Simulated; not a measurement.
Task: AgF2 in space group Pbca (No. 61; Ag on 4a, F on 8c) is relaxed with the unnamed program at the PBEsol level (PAW). What lattice parameters of the conventional cell result?

Result: a = 5.179 Å, b = 5.621 Å, c = 5.790 Å.

These are the values of the symmetrised cell.

Task: Give the free coordinates with the occupied sites.

Result: In one choice of origin and axes:

| atom | site | symmetry | x | y | z |
|---|---|---|---|---|---|
| Ag | 4a | -1 | 0.0000 | 0.0000 | 0.0000 |
| F | 8c | 1 | 0.1901 | 0.1992 | 0.3779 |

Task: Is it a metal or does it have a gap at this level?

Result: A gap of 0.09 eV, indirect.

Measured, for comparison: gap (eV) 3.40 [optical gap; temperature not stated; as given in Nimrod Bachar, Kacper Koteras, Jakub Gawraczynski et al., Physical Review Research (2022), arXiv:2105.08862] against 0.09 (no spin–orbit coupling). The calculation is for a static lattice.

The first step of the workflow began from a Materials Project structure, measured or hypothetical; the Crystallography Open Database files this formula in space group No. 61, but the cells were not matched. Whether it is the stable phase at ambient conditions was not checked. The PBEsol relaxation kept the symmetry of its start, as lowered by the spin order; whether a distortion lowers the energy is not shown. Spin order of the final state: antiferromagnetic, the only order run, not a proven ground state. No Hubbard U is applied. A crystal of weakly bound layers computed without a dispersion correction: the cell and the soft elastic constants depend strongly on that. Spin–orbit coupling is left out wherever it is not named.

Potentials: the earlier of the program's two PAW sets. The files were generated under PBE; for other functionals the program regenerates the frozen cores, and for LDA and PBEsol the local potential too.
